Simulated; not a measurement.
# AlO+ (triplet): PBE, revPBE, r2SCAN over a scan of the distance Al1–O2, cc-pVDZ

Aim: run AlO+ (triplet) with these functionals over a scan of the distance Al1–O2, and hold them against the top wave-function level at the same points.

Method: cc-pVDZ, all electrons in the functionals; program: unnamed code, Gaussian basis.

To be run: PBE, revPBE, r2SCAN, at 1.389 Å; 1.522 Å; 1.733 Å; 1.920 Å; 2.166 Å; 2.424 Å; 2.745 Å; 3.283 Å; 3.853 Å; 4.691 Å; 5.869 Å.

12 further runs of the same task are left out: 12 for a known fault of the program. Runs told in other sessions of the task aren't counted.

### 1 The system

The geometry derives from a PBE0/def2-TZVP stationary point (not a proven minimum). One bond is set to the value named and the two fragments are kept rigid.

2 atoms, charge 1, spin multiplicity 3.

Atoms are counted from 1 here; the program's logs count them from 0.

Bond lengths: Al1–O2 1.733 Å.

No dispersion term is added.

The geometry shown and the zero of energy belong to the point 1.733 Å. The yardstick, FCI, and other wave-function levels (R restricted, U unrestricted, valence and pair active spaces) come from earlier runs.

### 2 PBE, 1.389 Å

in.yaml

```yaml
crystal:
  periodic: [false, false, false]
  atoms:
    - {symbol: Al, position_ang: [0.000000, 0.000000, 0.000000]}
    - {symbol: O, position_ang: [0.000000, 0.000000, 1.389000]}
basis:
  gaussian: {orbitals: cc-pVDZ}
total_charge: 1
magnetization: {spin_polarized: true, initial_magnetization: 2}
hamiltonian: {xc: {name: PBE}}
output: {orbitals: {seedname: orbitals}}
```

On the command line:

```console
$ dft run in.yaml --threads 1 --pin off --events-out ev --progress --plain --max-ram 4096MiB --backend cpu
```

The log of the run, shortened:

```text
Functional definition: PBE
  name "PBE"
  cite "Perdew, Burke & Ernzerhof, Phys. Rev. Lett. 77, 3865 (1996) doi:10.1103/PhysRevLett.77.3865"
  parent pbe
[...]
312 factors; integrals over basis functions are off by at most 3.4e-4 eV
[...]
mean field -8623.46687851 eV, -316.9065625894 hartree, gradient 1.7e-5 eV, S^2 2.001327; 8 other end points of the search recorded, 0 dependent functions left out
reference -8623.46691096 eV, -316.9065637821 hartree; 11, 9 occupied and 21, 23 virtual orbitals, 312 factors
Total energy: -8623.46691096 eV, -316.9065637821 hartree
```

Run time: 1.3 s. Hardware: 1 thread of AMD EPYC 7R13, shared host.

From the report: ⟨S²⟩ of the determinant 2.001 (pure triplet: 2.00).

### 3 PBE, 1.522 Å

Changes to in.yaml since step 2:

```diff
@@ -4,3 +4,3 @@
     - {symbol: Al, position_ang: [0.000000, 0.000000, 0.000000]}
-    - {symbol: O, position_ang: [0.000000, 0.000000, 1.389000]}
+    - {symbol: O, position_ang: [0.000000, 0.000000, 1.522000]}
 basis:
```

Launched as before.

The log of the run, shortened:

```text
Functional definition: PBE
  name "PBE"
  cite "Perdew, Burke & Ernzerhof, Phys. Rev. Lett. 77, 3865 (1996) doi:10.1103/PhysRevLett.77.3865"
  parent pbe
[...]
309 factors; integrals over basis functions are off by at most 4.6e-4 eV
[...]
mean field -8625.73724815 eV, -316.9899971347 hartree, gradient 3.7e-5 eV, S^2 2.001761; 5 other end points of the search recorded, 0 dependent functions left out
reference -8625.73728031 eV, -316.9899983168 hartree; 11, 9 occupied and 21, 23 virtual orbitals, 309 factors
Total energy: -8625.73728031 eV, -316.9899983168 hartree
```

It took 1.2 s on 1 thread of AMD EPYC 7R13, shared host.

From the report: ⟨S²⟩ of the determinant 2.002 (pure triplet: 2.00).

### 4 PBE, 1.733 Å

Changes to in.yaml since step 3:

```diff
@@ -4,3 +4,3 @@
     - {symbol: Al, position_ang: [0.000000, 0.000000, 0.000000]}
-    - {symbol: O, position_ang: [0.000000, 0.000000, 1.522000]}
+    - {symbol: O, position_ang: [0.000000, 0.000000, 1.732900]}
 basis:
```

Launched as before.

The log of the run, shortened:

```text
Functional definition: PBE
  name "PBE"
  cite "Perdew, Burke & Ernzerhof, Phys. Rev. Lett. 77, 3865 (1996) doi:10.1103/PhysRevLett.77.3865"
  parent pbe
[...]
309 factors; integrals over basis functions are off by at most 6.5e-4 eV
[...]
mean field -8626.96348285 eV, -317.0350604290 hartree, gradient 4.5e-5 eV, S^2 2.003670; 3 other end points of the search recorded, 0 dependent functions left out
reference -8626.96351332 eV, -317.0350615487 hartree; 11, 9 occupied and 21, 23 virtual orbitals, 309 factors
Total energy: -8626.96351332 eV, -317.0350615487 hartree
```

It took 0.57 s on 1 thread of AMD EPYC 7R13, shared host.

From the report: ⟨S²⟩ of the determinant 2.004 (pure triplet: 2.00).

### 5 PBE, 1.920 Å

Changes to in.yaml since step 4:

```diff
@@ -4,3 +4,3 @@
     - {symbol: Al, position_ang: [0.000000, 0.000000, 0.000000]}
-    - {symbol: O, position_ang: [0.000000, 0.000000, 1.732900]}
+    - {symbol: O, position_ang: [0.000000, 0.000000, 1.920000]}
 basis:
```

Launched as before.

The log of the run, shortened:

```text
Functional definition: PBE
  name "PBE"
  cite "Perdew, Burke & Ernzerhof, Phys. Rev. Lett. 77, 3865 (1996) doi:10.1103/PhysRevLett.77.3865"
  parent pbe
[...]
309 factors; integrals over basis functions are off by at most 7.5e-4 eV
[...]
mean field -8626.96636771 eV, -317.0351664456 hartree, gradient 2.2e-5 eV, S^2 2.007772; 6 other end points of the search recorded, 0 dependent functions left out
reference -8626.96639721 eV, -317.0351675296 hartree; 11, 9 occupied and 21, 23 virtual orbitals, 309 factors
Total energy: -8626.96639721 eV, -317.0351675296 hartree
```

Run time: 1.1 s. Hardware: 1 thread of AMD EPYC 7R13, shared host.

From the report: ⟨S²⟩ of the determinant 2.008 (pure triplet: 2.00).

From 1.733 Å: -0.3 kJ/mol.

### 6 PBE, 2.166 Å

Changes to in.yaml since step 5:

```diff
@@ -4,3 +4,3 @@
     - {symbol: Al, position_ang: [0.000000, 0.000000, 0.000000]}
-    - {symbol: O, position_ang: [0.000000, 0.000000, 1.920000]}
+    - {symbol: O, position_ang: [0.000000, 0.000000, 2.166000]}
 basis:
```

The command is unchanged.

The log of the run, shortened:

```text
Functional definition: PBE
  name "PBE"
  cite "Perdew, Burke & Ernzerhof, Phys. Rev. Lett. 77, 3865 (1996) doi:10.1103/PhysRevLett.77.3865"
  parent pbe
[...]
309 factors; integrals over basis functions are off by at most 7.4e-4 eV
[...]
mean field -8626.52358450 eV, -317.0188944627 hartree, gradient 6.9e-6 eV, S^2 2.015371; 7 other end points of the search recorded, 0 dependent functions left out
reference -8626.52361340 eV, -317.0188955247 hartree; 11, 9 occupied and 21, 23 virtual orbitals, 309 factors
Total energy: -8626.52361340 eV, -317.0188955247 hartree
```

Wall time 1.8 s (1 thread of AMD EPYC 7R13, shared host).

From the report: ⟨S²⟩ of the determinant 2.015 (pure triplet: 2.00).

From 1.733 Å: +42.4 kJ/mol.

### 7 PBE, 2.424 Å

Changes to in.yaml since step 6:

```diff
@@ -4,3 +4,3 @@
     - {symbol: Al, position_ang: [0.000000, 0.000000, 0.000000]}
-    - {symbol: O, position_ang: [0.000000, 0.000000, 2.166000]}
+    - {symbol: O, position_ang: [0.000000, 0.000000, 2.424000]}
 basis:
```

Same command.

The log of the run, shortened:

```text
Functional definition: PBE
  name "PBE"
  cite "Perdew, Burke & Ernzerhof, Phys. Rev. Lett. 77, 3865 (1996) doi:10.1103/PhysRevLett.77.3865"
  parent pbe
[...]
309 factors; integrals over basis functions are off by at most 9.8e-4 eV
[...]
mean field -8626.11849222 eV, -317.0040075960 hartree, gradient 6.3e-6 eV, S^2 2.011449; 9 other end points of the search recorded, 0 dependent functions left out
reference -8626.11852004 eV, -317.0040086185 hartree; 11, 9 occupied and 21, 23 virtual orbitals, 309 factors
Total energy: -8626.11852004 eV, -317.0040086185 hartree
```

It took 1.7 s on 1 thread of AMD EPYC 7R13, shared host.

From the report: ⟨S²⟩ of the determinant 2.011 (pure triplet: 2.00).

From 1.733 Å: +81.5 kJ/mol.

### 8 PBE, 2.745 Å

Changes to in.yaml since step 7:

```diff
@@ -4,3 +4,3 @@
     - {symbol: Al, position_ang: [0.000000, 0.000000, 0.000000]}
-    - {symbol: O, position_ang: [0.000000, 0.000000, 2.424000]}
+    - {symbol: O, position_ang: [0.000000, 0.000000, 2.745000]}
 basis:
```

Launched as before.

The log of the run, shortened:

```text
Functional definition: PBE
  name "PBE"
  cite "Perdew, Burke & Ernzerhof, Phys. Rev. Lett. 77, 3865 (1996) doi:10.1103/PhysRevLett.77.3865"
  parent pbe
[...]
309 factors; integrals over basis functions are off by at most 9.9e-4 eV
[...]
mean field -8626.00762887 eV, -316.9999334432 hartree, gradient 8.2e-6 eV, S^2 2.005778; 5 other end points of the search recorded, 0 dependent functions left out
reference -8626.00765664 eV, -316.9999344634 hartree; 11, 9 occupied and 21, 23 virtual orbitals, 309 factors
Total energy: -8626.00765664 eV, -316.9999344634 hartree
```

Run time: 1.5 s. Hardware: 1 thread of AMD EPYC 7R13, shared host.

From the report: ⟨S²⟩ of the determinant 2.006 (pure triplet: 2.00).

From 1.733 Å: +92.2 kJ/mol.

### 9 PBE, 3.283 Å

Changes to in.yaml since step 8:

```diff
@@ -4,3 +4,3 @@
     - {symbol: Al, position_ang: [0.000000, 0.000000, 0.000000]}
-    - {symbol: O, position_ang: [0.000000, 0.000000, 2.745000]}
+    - {symbol: O, position_ang: [0.000000, 0.000000, 3.283000]}
 basis:
```

Same command.

The log of the run, shortened:

```text
Functional definition: PBE
  name "PBE"
  cite "Perdew, Burke & Ernzerhof, Phys. Rev. Lett. 77, 3865 (1996) doi:10.1103/PhysRevLett.77.3865"
  parent pbe
[...]
309 factors; integrals over basis functions are off by at most 1.0e-3 eV
[...]
mean field -8625.87072207 eV, -316.9949022110 hartree, gradient 2.4e-6 eV, S^2 2.006411; 5 other end points of the search recorded, 0 dependent functions left out
reference -8625.87075237 eV, -316.9949033245 hartree; 11, 9 occupied and 21, 23 virtual orbitals, 309 factors
Total energy: -8625.87075237 eV, -316.9949033245 hartree
```

Run time: 1.2 s. Hardware: 1 thread of AMD EPYC 7R13, shared host.

From the report: ⟨S²⟩ of the determinant 2.006 (pure triplet: 2.00).

From 1.733 Å: +105.4 kJ/mol.

### 10 PBE, 3.853 Å

Changes to in.yaml since step 9:

```diff
@@ -4,3 +4,3 @@
     - {symbol: Al, position_ang: [0.000000, 0.000000, 0.000000]}
-    - {symbol: O, position_ang: [0.000000, 0.000000, 3.283000]}
+    - {symbol: O, position_ang: [0.000000, 0.000000, 3.853000]}
 basis:
```

The command is unchanged.

The log of the run, shortened:

```text
Functional definition: PBE
  name "PBE"
  cite "Perdew, Burke & Ernzerhof, Phys. Rev. Lett. 77, 3865 (1996) doi:10.1103/PhysRevLett.77.3865"
  parent pbe
[...]
309 factors; integrals over basis functions are off by at most 6.1e-4 eV
[...]
mean field -8625.71827772 eV, -316.9892999843 hartree, gradient 7.3e-6 eV, S^2 2.006505; 5 other end points of the search recorded, 0 dependent functions left out
reference -8625.71830786 eV, -316.9893010918 hartree; 11, 9 occupied and 21, 23 virtual orbitals, 309 factors
Total energy: -8625.71830786 eV, -316.9893010918 hartree
```

Run time: 1.3 s. Hardware: 1 thread of AMD EPYC 7R13, shared host.

From the report: ⟨S²⟩ of the determinant 2.007 (pure triplet: 2.00).

From 1.733 Å: +120.1 kJ/mol.

### 11 PBE, 4.691 Å

Changes to in.yaml since step 10:

```diff
@@ -4,3 +4,3 @@
     - {symbol: Al, position_ang: [0.000000, 0.000000, 0.000000]}
-    - {symbol: O, position_ang: [0.000000, 0.000000, 3.853000]}
+    - {symbol: O, position_ang: [0.000000, 0.000000, 4.691000]}
 basis:
```

The command is unchanged.

The log of the run, shortened:

```text
Functional definition: PBE
  name "PBE"
  cite "Perdew, Burke & Ernzerhof, Phys. Rev. Lett. 77, 3865 (1996) doi:10.1103/PhysRevLett.77.3865"
  parent pbe
[...]
309 factors; integrals over basis functions are off by at most 5.5e-4 eV
[...]
mean field -8625.57738473 eV, -316.9841222626 hartree, gradient 2.6e-6 eV, S^2 2.006948; 4 other end points of the search recorded, 0 dependent functions left out
reference -8625.57741571 eV, -316.9841234011 hartree; 11, 9 occupied and 21, 23 virtual orbitals, 309 factors
Total energy: -8625.57741571 eV, -316.9841234011 hartree
```

Wall time 1.7 s (1 thread of AMD EPYC 7R13, shared host).

From the report: ⟨S²⟩ of the determinant 2.007 (pure triplet: 2.00).

From 1.733 Å: +133.7 kJ/mol.

### 12 PBE, 5.869 Å

Changes to in.yaml since step 11:

```diff
@@ -4,3 +4,3 @@
     - {symbol: Al, position_ang: [0.000000, 0.000000, 0.000000]}
-    - {symbol: O, position_ang: [0.000000, 0.000000, 4.691000]}
+    - {symbol: O, position_ang: [0.000000, 0.000000, 5.869000]}
 basis:
```

The command is unchanged.

The log of the run, shortened:

```text
Functional definition: PBE
  name "PBE"
  cite "Perdew, Burke & Ernzerhof, Phys. Rev. Lett. 77, 3865 (1996) doi:10.1103/PhysRevLett.77.3865"
  parent pbe
[...]
309 factors; integrals over basis functions are off by at most 8.7e-5 eV
[...]
mean field -8625.51127783 eV, -316.9816928787 hartree, gradient 2.4e-6 eV, S^2 2.009156; 5 other end points of the search recorded, 0 dependent functions left out
reference -8625.51131046 eV, -316.9816940779 hartree; 11, 9 occupied and 21, 23 virtual orbitals, 309 factors
Total energy: -8625.51131046 eV, -316.9816940779 hartree
```

Run time: 2 s. Hardware: 1 thread of AMD EPYC 7R13, shared host.

From the report: ⟨S²⟩ of the determinant 2.009 (pure triplet: 2.00).

From 1.733 Å: +140.1 kJ/mol.

### 13 revPBE, 1.389 Å

in.yaml

```yaml
crystal:
  periodic: [false, false, false]
  atoms:
    - {symbol: Al, position_ang: [0.000000, 0.000000, 0.000000]}
    - {symbol: O, position_ang: [0.000000, 0.000000, 1.389000]}
basis:
  gaussian: {orbitals: cc-pVDZ}
total_charge: 1
magnetization: {spin_polarized: true, initial_magnetization: 2}
hamiltonian: {xc: {name: revPBE}}
```

Launched as before.

The log of the run, shortened:

```text
Functional definition: revPBE
  name "revPBE"
  cite "Zhang & Yang, Phys. Rev. Lett. 80, 890 (1998) doi:10.1103/PhysRevLett.80.890"
  cite "Perdew, Burke & Ernzerhof, Phys. Rev. Lett. 77, 3865 (1996) doi:10.1103/PhysRevLett.77.3865"
[...]
312 factors; integrals over basis functions are off by at most 3.4e-4 eV
[...]
mean field -8627.28816765 eV, -317.0469923754 hartree, gradient 4.1e-6 eV, S^2 2.001401; 7 other end points of the search recorded, 0 dependent functions left out
reference -8627.28820791 eV, -317.0469938548 hartree; 11, 9 occupied and 21, 23 virtual orbitals, 312 factors
Total energy: -8627.28820791 eV, -317.0469938548 hartree
```

Wall time 1.3 s (1 thread of AMD EPYC 7R13, shared host).

From the report: ⟨S²⟩ of the determinant 2.001 (pure triplet: 2.00).

### 14 revPBE, 1.522 Å

Changes to in.yaml since step 13:

```diff
@@ -4,3 +4,3 @@
     - {symbol: Al, position_ang: [0.000000, 0.000000, 0.000000]}
-    - {symbol: O, position_ang: [0.000000, 0.000000, 1.389000]}
+    - {symbol: O, position_ang: [0.000000, 0.000000, 1.522000]}
 basis:
```

Same command.

The log of the run, shortened:

```text
Functional definition: revPBE
  name "revPBE"
  cite "Zhang & Yang, Phys. Rev. Lett. 80, 890 (1998) doi:10.1103/PhysRevLett.80.890"
  cite "Perdew, Burke & Ernzerhof, Phys. Rev. Lett. 77, 3865 (1996) doi:10.1103/PhysRevLett.77.3865"
[...]
309 factors; integrals over basis functions are off by at most 4.6e-4 eV
[...]
mean field -8629.59492836 eV, -317.1317642679 hartree, gradient 2.4e-5 eV, S^2 2.001857; 6 other end points of the search recorded, 0 dependent functions left out
reference -8629.59496825 eV, -317.1317657337 hartree; 11, 9 occupied and 21, 23 virtual orbitals, 309 factors
Total energy: -8629.59496825 eV, -317.1317657337 hartree
```

It took 1.2 s on 1 thread of AMD EPYC 7R13, shared host.

From the report: ⟨S²⟩ of the determinant 2.002 (pure triplet: 2.00).

### 15 revPBE, 1.733 Å

Changes to in.yaml since step 14:

```diff
@@ -4,3 +4,3 @@
     - {symbol: Al, position_ang: [0.000000, 0.000000, 0.000000]}
-    - {symbol: O, position_ang: [0.000000, 0.000000, 1.522000]}
+    - {symbol: O, position_ang: [0.000000, 0.000000, 1.732900]}
 basis:
```

The command is unchanged.

The log of the run, shortened:

```text
Functional definition: revPBE
  name "revPBE"
  cite "Zhang & Yang, Phys. Rev. Lett. 80, 890 (1998) doi:10.1103/PhysRevLett.80.890"
  cite "Perdew, Burke & Ernzerhof, Phys. Rev. Lett. 77, 3865 (1996) doi:10.1103/PhysRevLett.77.3865"
[...]
309 factors; integrals over basis functions are off by at most 6.5e-4 eV
[...]
mean field -8630.86101372 eV, -317.1782920467 hartree, gradient 3.8e-6 eV, S^2 2.003952; 1 other end points of the search recorded, 0 dependent functions left out
reference -8630.86105146 eV, -317.1782934335 hartree; 11, 9 occupied and 21, 23 virtual orbitals, 309 factors
Total energy: -8630.86105146 eV, -317.1782934335 hartree
```

Wall time 0.6 s (1 thread of AMD EPYC 7R13, shared host).

From the report: ⟨S²⟩ of the determinant 2.004 (pure triplet: 2.00).

### 16 revPBE, 1.920 Å

Changes to in.yaml since step 15:

```diff
@@ -4,3 +4,3 @@
     - {symbol: Al, position_ang: [0.000000, 0.000000, 0.000000]}
-    - {symbol: O, position_ang: [0.000000, 0.000000, 1.732900]}
+    - {symbol: O, position_ang: [0.000000, 0.000000, 1.920000]}
 basis:
```

Launched as before.

The log of the run, shortened:

```text
Functional definition: revPBE
  name "revPBE"
  cite "Zhang & Yang, Phys. Rev. Lett. 80, 890 (1998) doi:10.1103/PhysRevLett.80.890"
  cite "Perdew, Burke & Ernzerhof, Phys. Rev. Lett. 77, 3865 (1996) doi:10.1103/PhysRevLett.77.3865"
[...]
309 factors; integrals over basis functions are off by at most 7.5e-4 eV
[...]
mean field -8630.88723449 eV, -317.1792556418 hartree, gradient 4.8e-5 eV, S^2 2.008670; 7 other end points of the search recorded, 0 dependent functions left out
reference -8630.88727104 eV, -317.1792569854 hartree; 11, 9 occupied and 21, 23 virtual orbitals, 309 factors
Total energy: -8630.88727104 eV, -317.1792569854 hartree
```

Wall time 1.1 s (1 thread of AMD EPYC 7R13, shared host).

From the report: ⟨S²⟩ of the determinant 2.009 (pure triplet: 2.00).

From 1.733 Å: -2.5 kJ/mol.

### 17 revPBE, 2.166 Å

Changes to in.yaml since step 16:

```diff
@@ -4,3 +4,3 @@
     - {symbol: Al, position_ang: [0.000000, 0.000000, 0.000000]}
-    - {symbol: O, position_ang: [0.000000, 0.000000, 1.920000]}
+    - {symbol: O, position_ang: [0.000000, 0.000000, 2.166000]}
 basis:
```

Launched as before.

The log of the run, shortened:

```text
Functional definition: revPBE
  name "revPBE"
  cite "Zhang & Yang, Phys. Rev. Lett. 80, 890 (1998) doi:10.1103/PhysRevLett.80.890"
  cite "Perdew, Burke & Ernzerhof, Phys. Rev. Lett. 77, 3865 (1996) doi:10.1103/PhysRevLett.77.3865"
[...]
309 factors; integrals over basis functions are off by at most 7.4e-4 eV
[...]
mean field -8630.46750279 eV, -317.1638307866 hartree, gradient 9.3e-6 eV, S^2 2.017796; 7 other end points of the search recorded, 0 dependent functions left out
reference -8630.46753843 eV, -317.1638320965 hartree; 11, 9 occupied and 21, 23 virtual orbitals, 309 factors
Total energy: -8630.46753843 eV, -317.1638320965 hartree
```

It took 1.6 s on 1 thread of AMD EPYC 7R13, shared host.

From the report: ⟨S²⟩ of the determinant 2.018 (pure triplet: 2.00).

From 1.733 Å: +38.0 kJ/mol.

### 18 revPBE, 2.424 Å

Changes to in.yaml since step 17:

```diff
@@ -4,3 +4,3 @@
     - {symbol: Al, position_ang: [0.000000, 0.000000, 0.000000]}
-    - {symbol: O, position_ang: [0.000000, 0.000000, 2.166000]}
+    - {symbol: O, position_ang: [0.000000, 0.000000, 2.424000]}
 basis:
```

The command is unchanged.

The log of the run, shortened:

```text
Functional definition: revPBE
  name "revPBE"
  cite "Zhang & Yang, Phys. Rev. Lett. 80, 890 (1998) doi:10.1103/PhysRevLett.80.890"
  cite "Perdew, Burke & Ernzerhof, Phys. Rev. Lett. 77, 3865 (1996) doi:10.1103/PhysRevLett.77.3865"
[...]
309 factors; integrals over basis functions are off by at most 9.8e-4 eV
[...]
mean field -8630.08572008 eV, -317.1498005306 hartree, gradient 8.5e-6 eV, S^2 2.013165; 9 other end points of the search recorded, 0 dependent functions left out
reference -8630.08575453 eV, -317.1498017967 hartree; 11, 9 occupied and 21, 23 virtual orbitals, 309 factors
Total energy: -8630.08575453 eV, -317.1498017967 hartree
```

It took 1.7 s on 1 thread of AMD EPYC 7R13, shared host.

From the report: ⟨S²⟩ of the determinant 2.013 (pure triplet: 2.00).

From 1.733 Å: +74.8 kJ/mol.

### 19 revPBE, 2.745 Å

Changes to in.yaml since step 18:

```diff
@@ -4,3 +4,3 @@
     - {symbol: Al, position_ang: [0.000000, 0.000000, 0.000000]}
-    - {symbol: O, position_ang: [0.000000, 0.000000, 2.424000]}
+    - {symbol: O, position_ang: [0.000000, 0.000000, 2.745000]}
 basis:
```

Same command.

The log of the run, shortened:

```text
Functional definition: revPBE
  name "revPBE"
  cite "Zhang & Yang, Phys. Rev. Lett. 80, 890 (1998) doi:10.1103/PhysRevLett.80.890"
  cite "Perdew, Burke & Ernzerhof, Phys. Rev. Lett. 77, 3865 (1996) doi:10.1103/PhysRevLett.77.3865"
[...]
309 factors; integrals over basis functions are off by at most 9.9e-4 eV
[...]
mean field -8630.00856013 eV, -317.1469649551 hartree, gradient 3.6e-6 eV, S^2 2.005876; 5 other end points of the search recorded, 0 dependent functions left out
reference -8630.00859451 eV, -317.1469662184 hartree; 11, 9 occupied and 21, 23 virtual orbitals, 309 factors
Total energy: -8630.00859451 eV, -317.1469662184 hartree
```

Run time: 1.4 s. Hardware: 1 thread of AMD EPYC 7R13, shared host.

From the report: ⟨S²⟩ of the determinant 2.006 (pure triplet: 2.00).

From 1.733 Å: +82.2 kJ/mol.

### 20 revPBE, 3.283 Å

Changes to in.yaml since step 19:

```diff
@@ -4,3 +4,3 @@
     - {symbol: Al, position_ang: [0.000000, 0.000000, 0.000000]}
-    - {symbol: O, position_ang: [0.000000, 0.000000, 2.745000]}
+    - {symbol: O, position_ang: [0.000000, 0.000000, 3.283000]}
 basis:
```

Launched as before.

The log of the run, shortened:

```text
Functional definition: revPBE
  name "revPBE"
  cite "Zhang & Yang, Phys. Rev. Lett. 80, 890 (1998) doi:10.1103/PhysRevLett.80.890"
  cite "Perdew, Burke & Ernzerhof, Phys. Rev. Lett. 77, 3865 (1996) doi:10.1103/PhysRevLett.77.3865"
[...]
309 factors; integrals over basis functions are off by at most 1.0e-3 eV
[...]
mean field -8629.89957957 eV, -317.1429599931 hartree, gradient 1.0e-5 eV, S^2 2.006502; 5 other end points of the search recorded, 0 dependent functions left out
reference -8629.89961716 eV, -317.1429613747 hartree; 11, 9 occupied and 21, 23 virtual orbitals, 309 factors
Total energy: -8629.89961716 eV, -317.1429613747 hartree
```

It took 1.2 s on 1 thread of AMD EPYC 7R13, shared host.

From the report: ⟨S²⟩ of the determinant 2.007 (pure triplet: 2.00).

From 1.733 Å: +92.8 kJ/mol.

(Continued in part 2 of 2.)
